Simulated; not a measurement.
In DFT-PBEsol with PAW potentials, KNbO3 in the cubic perovskite structure (Pm-3m) relaxes to a = 3.987 Å. K has 12 nearest neighbours from 2.82 Å (cuboctahedral); Nb has 6 nearest neighbours from 1.99 Å (octahedral). Against the elements it lies at -2554 meV/atom, with no fitted shifts.

The Kohn–Sham gap is 1.53 eV (indirect). The valence maximum lies at R and the conduction minimum at Γ. HSE06 on the same cell gives 2.83 eV. Gap from PBEsol with spin–orbit coupling: 1.48 eV.

An equation-of-state fit gives a bulk modulus of 190 GPa. The relaxed-ion elastic constants in GPa are C11 = 418, C12 = 76.6, C44 = 94.2. The elastic constants imply a Debye temperature near 713 K. Perturbation theory gives ε∞ = 6.44. Born charges are K +1.14, Nb +9.59, O -3.57 e.

Measured, for comparison: a (Å) 4.020 [high temperature; as given in Yubo Zhang, Jianwei Sun, John P. Perdew et al., Physical review. B. (2017), arXiv:1702.04817] against 3.987. The calculation is for a static lattice.

This is a known high-temperature phase of the composition, computed here at zero pressure and temperature. Symmetry was held in the PBEsol relaxation; whether a distortion lowers the energy is not shown. No spin polarisation was allowed. The references are the lowest solids computed at this level, not always the standard phases (solids in place of the gases). Spin–orbit coupling is left out wherever it is not named.

Potentials: the later of the program's two PAW sets.
